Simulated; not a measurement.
According to plane-wave PAW PBE, KCl in the rock salt structure (Fm-3m) relaxes to a = 6.382 Å. K has 6 nearest neighbours from 3.19 Å (octahedral); Cl has 6 nearest neighbours from 3.19 Å (octahedral). Its formation energy from the elements is -1.97 eV/atom, with no fitted shifts.

It is gapped at this level: 5.05 eV (direct). The valence maximum lies at Γ and the conduction minimum at Γ. The electron mass is 0.45 mₑ (isotropic).

An equation-of-state fit gives a bulk modulus of 163 kbar.

Measured, for comparison: gap (eV) 8.50 [temperature not stated; as given in David Koller, Peter Blaha, Fabien Tran, Journal of Physics Condensed Matter (2013), arXiv:1304.4470] against 5.05; a (Å) 6.248 [0 K or low temperature; as given in Klaus Doll, Hermann Stoll, Physical review. B, Condensed matter (1997), arXiv:cond-mat/9707218] against 6.382; B₀ (GPa) 19.7 [0 K or low temperature; 4 K; as given in Klaus Doll, Hermann Stoll, Physical review. B, Condensed matter (1997), arXiv:cond-mat/9707218] against 16.3. The calculation is for a static lattice.

The PBE relaxation kept the symmetry of its start. The references are the lowest solids computed at this level, not always the standard phases (solids in place of the gases).

Potentials: the later of the program's two PAW sets.
